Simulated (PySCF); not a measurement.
# Propane, 2,2-dichloro- (C₃H₆Cl₂): electronic excitations at several levels of theory

How much do the electronic excitations of Propane, 2,2-dichloro- (C₃H₆Cl₂) (`CC(C)(Cl)Cl`) depend on the level of theory, and what does each level cost?

Programs: PySCF 2.14.0, with density-fitted response routines of our own. Each step states its level of theory. These are calculated values for one molecule in the gas phase, unless marked as measured. Atoms are numbered from 0 throughout.

**The experiment to reproduce.**

From NIST CCCBDB Release 22 (SRD 101), experimental dipoles, for the gas: dipole moment 2.2 D.

How close the calculation comes is told below.

### 1 The molecule as given

11 atoms, charge 0, multiplicity 1; geometry from: MMFF94s. The atoms were then displaced at random by about 0.03 Å, so the start is not that level's minimum.

Bonds of the start (Å): C0–C1 1.62, C1–C2 1.55, C1–Cl3 1.86, C1–Cl4 1.81, C0–H5 1.08, C0–H6 1.10, C0–H7 1.03, C2–H8 1.01, C2–H9 1.07, C2–H10 1.15.

### 2 Geometry optimisation at PBE0-D3(BJ)/def2-SVP

Job settings and geometry (Å):

```
{"job": {"xc": "PBE0", "basis": "def2-SVP", "d3": "d3bj", "grid": 1, "shake": 0.03, "kind": "geom"}, "charge": 0, "multiplicity": 1}
C      1.107600    -0.745410    -0.353620
C      0.092690     0.506680    -0.183430
C     -1.224590     0.104080     0.529910
Cl     1.050580     1.796000     0.755790
Cl    -0.330700     1.171460    -1.811910
H      0.553910    -1.449250    -0.955120
H      1.992780    -0.387180    -0.891700
H      1.384870    -1.084510     0.582800
H     -1.715530    -0.644680     0.059350
H     -1.849770     0.954100     0.725140
H     -0.963770    -0.306800     1.573700
```

On the command line:

```console
$ OMP_NUM_THREADS=1 python probes_run.py task.json out
```

One launch serves the whole session: the jobs run in the order shown.

The log of the run:

```text
step   0  E = -1037.50574515  max force = 0.073962
step   1  E = -1037.52352327  max force = 0.018966
step   2  E = -1037.52682059  max force = 0.006019
step   3  E = -1037.52708091  max force = 0.001749
step   4  E = -1037.52713978  max force = 0.001168
step   5  E = -1037.52719252  max force = 0.001060
step   6  E = -1037.52720576  max force = 0.000708
step   7  E = -1037.52720829  max force = 0.000323
optimisation converged
```

Wall time 27 s (1 thread of Arm Neoverse V2, shared host); peak memory 0.45 GiB.

Relaxation path:

```csv
step,energy from step 0 (eV),largest force component (eV/Å)
0,0.0000,3.8033
1,-0.4838,0.9753
2,-0.5735,0.3095
3,-0.5806,0.0899
4,-0.5822,0.0601
5,-0.5836,0.0545
6,-0.5840,0.0364
7,-0.5840,0.0166
```

Close pairs (by a distance rule), those that changed most:

```
  bond  before (Å)  after (Å)  change (Å)
 C0–C1       1.621      1.513      -0.108
 C2–H8       1.011      1.100      +0.088
 C0–H7       1.034      1.100      +0.066
C1–Cl3       1.861      1.801      -0.060
C2–H10       1.152      1.100      -0.052
 C1–C2       1.551      1.513      -0.038
 C2–H9       1.073      1.098      +0.025
 C0–H5       1.079      1.100      +0.021
```

The next job starts from the end point, and lists it.

| at the end point | value |
| --- | --- |
| point group (found at 0.08 Å tolerance) | C2v |
| rotational constants (GHz, main isotopes) | 3.684, 2.440, 2.153 |
| dipole moment (D) | 2.19 |

### 3 Ultraviolet spectrum: PBE0/aug-cc-pVDZ

Job settings and geometry (Å):

```
{"job": {"kind": "uv", "xc": "PBE0", "basis": "aug-cc-pVDZ"}, "charge": 0, "multiplicity": 1}
C      1.118007    -0.313518    -0.612783
C     -0.088793     0.477023    -0.157200
C     -0.985542    -0.268580     0.806294
Cl     0.480690     1.988856     0.638937
Cl    -1.057179     0.931986    -1.607522
H      0.787951    -1.230699    -1.122203
H      1.726120     0.280770    -1.307001
H      1.732601    -0.584511     0.258374
H     -1.360594    -1.185579     0.328383
H     -1.839220     0.356797     1.097732
H     -0.415958    -0.538047     1.707903
```

With the program's defaults for keys left out, this is: TDDFT PBE0/aug-cc-pVDZ, vertical, gas phase, core orbitals frozen in the response.

The log of the run:

```text
coarse grid: 10232 points
cycle   1  E = -1037.8500038945  dE =  3.950e-01  |g| = 4.379e-01  |ddm| = 7.117e+00
cycle   2  E = -1037.8105471789  dE =  3.946e-02  |g| = 6.223e-01  |ddm| = 2.459e+00
cycle   3  E = -1037.8986427006  dE = -8.810e-02  |g| = 9.146e-02  |ddm| = 1.220e+00
cycle   4  E = -1037.9007674467  dE = -2.125e-03  |g| = 2.032e-02  |ddm| = 2.168e-01
cycle   5  E = -1037.9008714117  dE = -1.040e-04  |g| = 5.288e-03  |ddm| = 5.031e-02
cycle   6  E = -1037.9008794914  dE = -8.080e-06  |g| = 5.726e-04  |ddm| = 1.351e-02
final grid: 89352 points
cycle   7  E = -1037.9213462084  dE = -1.595e-05  |g| = 6.817e-03  |ddm| = 1.300e-01
cycle   8  E = -1037.9213368018  dE =  9.407e-06  |g| = 9.099e-03  |ddm| = 3.405e-02
cycle   9  E = -1037.9213579799  dE = -2.118e-05  |g| = 1.425e-03  |ddm| = 1.875e-02
cycle  10  E = -1037.9213584851  dE = -5.052e-07  |g| = 1.658e-04  |ddm| = 2.991e-03
cycle  11  E = -1037.9213584916  dE = -6.498e-09  |g| = 3.575e-05  |ddm| = 4.238e-04
cycle  12  E = -1037.9213584919  dE = -3.342e-10  |g| = 1.059e-05  |ddm| = 1.121e-04
converged SCF energy = -1037.9213584919

Static polarisability (au): isotropic 67.056, principal 61.565 66.301 73.304

Singlet excitations
state   eV       nm        f      main configurations
  1   6.7975    182.4   0.02028   H->L+1 0.47, H->L 0.47
  2   6.8966    179.8   0.00048   H-1->L 0.48, H-1->L+1 0.48
  3   7.1379    173.7   0.00000   H-2->L+1 0.44, H-2->L 0.41, H-1->L+2 0.11
  4   7.3690    168.3   0.00489   H->L+2 0.67, H-3->L+1 0.11, H-3->L 0.10
  5   7.4463    166.5   0.01318   H->L 0.49, H->L+1 0.48
  6   7.6147    162.8   0.05689   H-1->L 0.49, H-1->L+1 0.48
  7   7.6608    161.8   0.00000   H-1->L+2 0.78, H-2->L 0.08
  8   7.7417    160.2   0.00397   H-3->L 0.41, H-3->L+1 0.37, H->L+2 0.21
  9   7.8732    157.5   0.00000   H-2->L+1 0.48, H-2->L 0.46
 10   7.9436    156.1   0.01052   H-2->L+2 0.86, H-2->L+5 0.08

Triplet excitations (Tamm-Dancoff, eV): 6.0954 6.2776 6.4337 6.6469
```

Run time: 16 s. Hardware: 1 thread of Arm Neoverse V2, shared host; peak memory 0.72 GiB.

Frontier orbitals and where they lie:

```
orbital     eV                        atoms
 HOMO−3  -9.31  Cl3 39 %, Cl4 39 %, C1 12 %
 HOMO−2  -8.94           Cl3 44 %, Cl4 43 %
 HOMO−1  -8.66   Cl4 39 %, Cl3 38 %, C1 9 %
   HOMO  -8.48           Cl4 48 %, Cl3 47 %
   LUMO  -0.18  Cl4 17 %, Cl3 17 %, C1 11 %
 LUMO+1  -0.07  Cl4 16 %, Cl3 16 %, C1 14 %
 LUMO+2   0.33  C1 18 %, Cl3 18 %, Cl4 17 %
```

With each of the 10 states as a Gaussian band of 0.4 eV half-width at 1/e, the curve within the window shown has maxima at 163 nm (ε 3,300) L/(mol cm). Beyond the last state computed it falls off for lack of states. The curve at chosen wavelengths:

```
 nm  ε (L/mol/cm)
150           482
152           855
154          1362
156          1959
158          2552
160          3016
162          3248
164          3204
166          2920
168          2490
170          2030
172          1630
174          1339
175          1237
177          1102
179          1026
181           970
183           904
185           812
187           698
189           570
191           443
193           328
195           232
197           157
199           102
```

Ground-state properties from the same run:

```csv
property,computed,measured
dipole moment (D),2.36,2.20
polarisability (Å³),9.94,–
HOMO–LUMO gap (eV),8.30,–
−ε(HOMO) (eV),8.48,–
```

Measured: gas; NIST CCCBDB Release 22 (SRD 101), experimental dipoles.

### 4 Ultraviolet spectrum: PBE0/def2-TZVPD

The job, as its differences from that of step 3:

```diff
@@ -1,2 +1,2 @@
-{"job": {"kind": "uv", "xc": "PBE0", "basis": "aug-cc-pVDZ"}, "charge": 0, "multiplicity": 1}
+{"job": {"kind": "uv", "xc": "PBE0", "basis": "def2-TZVPD"}, "charge": 0, "multiplicity": 1}
 C      1.118007    -0.313518    -0.612783
```

Method: TDDFT PBE0/def2-TZVPD, vertical, gas phase, core orbitals frozen in the response.

The log of the run:

```text
coarse grid: 10232 points
cycle   1  E = -1037.9193123684  dE =  3.581e-01  |g| = 4.509e-01  |ddm| = 2.820e+00
cycle   2  E = -1037.8815424991  dE =  3.777e-02  |g| = 6.390e-01  |ddm| = 1.000e+00
cycle   3  E = -1037.9678211305  dE = -8.628e-02  |g| = 9.686e-02  |ddm| = 5.989e-01
cycle   4  E = -1037.9698808370  dE = -2.060e-03  |g| = 3.576e-02  |ddm| = 1.396e-01
cycle   5  E = -1037.9701950418  dE = -3.142e-04  |g| = 4.816e-03  |ddm| = 4.714e-02
cycle   6  E = -1037.9702007626  dE = -5.721e-06  |g| = 1.954e-03  |ddm| = 9.040e-03
final grid: 89352 points
cycle   7  E = -1037.9641977572  dE = -4.672e-05  |g| = 7.286e-03  |ddm| = 2.118e-01
cycle   8  E = -1037.9641893648  dE =  8.392e-06  |g| = 9.090e-03  |ddm| = 1.707e-02
cycle   9  E = -1037.9642095266  dE = -2.016e-05  |g| = 1.700e-03  |ddm| = 1.026e-02
cycle  10  E = -1037.9642101313  dE = -6.047e-07  |g| = 3.233e-04  |ddm| = 1.824e-03
cycle  11  E = -1037.9642101538  dE = -2.243e-08  |g| = 6.095e-05  |ddm| = 4.026e-04
cycle  12  E = -1037.9642101546  dE = -7.974e-10  |g| = 1.496e-05  |ddm| = 1.416e-04
converged SCF energy = -1037.9642101546

Static polarisability (au): isotropic 67.843, principal 62.466 67.011 74.052

Singlet excitations
state   eV       nm        f      main configurations
  1   6.6870    185.4   0.01868   H->L 0.93
  2   6.7797    182.9   0.00032   H-1->L 0.94
  3   7.0211    176.6   0.00000   H-2->L 0.84, H-1->L+2 0.13
  4   7.2713    170.5   0.00483   H->L+2 0.70, H-3->L 0.26
  5   7.5967    163.2   0.00000   H-1->L+2 0.84, H-2->L 0.13
  6   7.6547    162.0   0.00174   H-3->L 0.71, H->L+2 0.27
  7   7.6807    161.4   0.01925   H->L+1 0.95
  8   7.8485    158.0   0.06472   H-1->L+1 0.93
  9   7.8831    157.3   0.01565   H-2->L+2 0.92
 10   8.0948    153.2   0.00000   H-2->L+1 0.90

Triplet excitations (Tamm-Dancoff, eV): 5.9446 6.1284 6.2762 6.4883
```

It took 28 s on 1 thread of Arm Neoverse V2, shared host; peak memory 0.93 GiB.

This run: HOMO -8.49 eV, LUMO -0.22 eV; lowest singlet 6.69 eV.

### 5 Excited states and response: PBE0/6-31+G*

The job, as its differences from that of step 4:

```diff
@@ -1,2 +1,2 @@
-{"job": {"kind": "uv", "xc": "PBE0", "basis": "def2-TZVPD"}, "charge": 0, "multiplicity": 1}
+{"job": {"kind": "uv", "xc": "PBE0", "basis": "6-31+G*"}, "charge": 0, "multiplicity": 1}
 C      1.118007    -0.313518    -0.612783
```

Method: TDDFT PBE0/6-31+G*, vertical, gas phase, core orbitals frozen in the response.

The log of the run:

```text
coarse grid: 10232 points
cycle   1  E = -1037.8522845001  dE =  3.847e-01  |g| = 4.423e-01  |ddm| = 3.248e+00
cycle   2  E = -1037.8155886973  dE =  3.670e-02  |g| = 6.152e-01  |ddm| = 1.244e+00
cycle   3  E = -1037.9032856591  dE = -8.770e-02  |g| = 8.229e-02  |ddm| = 7.943e-01
cycle   4  E = -1037.9049774365  dE = -1.692e-03  |g| = 2.034e-02  |ddm| = 2.304e-01
cycle   5  E = -1037.9050813438  dE = -1.039e-04  |g| = 4.963e-03  |ddm| = 4.830e-02
cycle   6  E = -1037.9050886975  dE = -7.354e-06  |g| = 5.226e-04  |ddm| = 1.512e-02
final grid: 89352 points
cycle   7  E = -1037.8569212879  dE = -1.541e-05  |g| = 6.670e-03  |ddm| = 9.255e-02
cycle   8  E = -1037.8569136517  dE =  7.636e-06  |g| = 8.674e-03  |ddm| = 2.572e-02
cycle   9  E = -1037.8569329934  dE = -1.934e-05  |g| = 1.215e-03  |ddm| = 1.806e-02
cycle  10  E = -1037.8569333625  dE = -3.690e-07  |g| = 1.503e-04  |ddm| = 1.954e-03
cycle  11  E = -1037.8569333678  dE = -5.288e-09  |g| = 3.568e-05  |ddm| = 3.106e-04
cycle  12  E = -1037.8569333681  dE = -3.395e-10  |g| = 8.776e-06  |ddm| = 1.239e-04
converged SCF energy = -1037.8569333681

Static polarisability (au): isotropic 60.032, principal 53.467 59.393 67.237

Singlet excitations
state   eV       nm        f      main configurations
  1   6.7822    182.8   0.01912   H->L 0.94
  2   6.8890    180.0   0.00006   H-1->L 0.95
  3   7.1165    174.2   0.00000   H-2->L 0.87, H-1->L+2 0.11
  4   7.3905    167.8   0.00341   H->L+2 0.73, H-3->L 0.24
  5   7.6874    161.3   0.00000   H-1->L+2 0.87, H-2->L 0.11
  6   7.7394    160.2   0.00228   H-3->L 0.73, H->L+2 0.25
  7   7.8701    157.5   0.01889   H->L+1 0.94
  8   7.9595    155.8   0.00038   H-2->L+2 0.94
  9   8.0427    154.2   0.08829   H-1->L+1 0.94
 10   8.2710    149.9   0.00000   H-2->L+1 0.91

Triplet excitations (Tamm-Dancoff, eV): 6.0600 6.2367 6.3832 6.6037
```

Run time: 8.1 s. Hardware: 1 thread of Arm Neoverse V2, shared host; peak memory 0.54 GiB.

In short: HOMO -8.52 eV, LUMO -0.18 eV; lowest singlet 6.78 eV.

### 6 Side by side: electronic excitations

Excitations and ground-state properties, with basis size and wall time:

| run | lowest singlet (eV) | brightest (eV) | f | gap (eV) | α (Å³) | μ (D) | functions | time |
| --- | --- | --- | --- | --- | --- | --- | --- | --- |
| PBE0/aug-cc-pVDZ | 6.80 | 7.61 | 0.057 | 8.30 | 9.94 | 2.36 | 177 | 16 s |
| PBE0/def2-TZVPD | 6.69 | 7.85 | 0.065 | 8.27 | 10.05 | 2.32 | 257 | 28 s |
| PBE0/6-31+G* | 6.78 | 8.04 | 0.088 | 8.34 | 8.90 | 2.48 | 110 | 8.1 s |

Measured dipole: 2.20 D (gas; NIST CCCBDB Release 22 (SRD 101), experimental dipoles).

### 7 Summary of results

```
                                quantity                        value
                             point group                          C2v
    rotational constants (main isotopes)         3.68, 2.44, 2.15 GHz
       lowest singlet (PBE0/aug-cc-pVDZ)  6.80 eV (182 nm), f = 0.020
brightest single state of those computed  state 6, 7.61 eV, f = 0.057
                          lowest triplet                      6.10 eV
             range of the lowest singlet              6.69 to 6.80 eV
```

**Reading.** Single values in the summary come from the first run of each kind that ended normally (PBE0/aug-cc-pVDZ), which need not be the best level. The start was shaken at random, so part of the energy gained undoes that. Relaxing lowered the energy by 0.584 eV in 7 steps; the close pair that moved most is C0–C1, from 1.621 to 1.513 Å. No frequency check was run at this level, so the end point may be a saddle. The lowest singlet, at 6.80 eV, is HOMO→LUMO+1 0.47, HOMO→LUMO 0.47 and is weak; of the 10 states computed, the strongest absorption comes from state 6 at 7.61 eV. The lowest triplet lies 0.70 eV below the lowest singlet (triplets in Tamm-Dancoff, singlets in full TDDFT). The dipole moment, 2.36 D, compares with 2.20 D measured (one conformer here). The lowest singlet runs from 6.69 eV (PBE0/def2-TZVPD) to 6.80 eV (PBE0/aug-cc-pVDZ), while the orbital gap spans 8.27 to 8.34 eV. The lowest state need not be the same one in every run. For the measured dipole, PBE0/def2-TZVPD misses least (0.12 D, 28 s) and PBE0/6-31+G* most (0.28 D, 8.1 s). One molecule ranks no method: errors cancel, and vibration and temperature are missing from all runs.
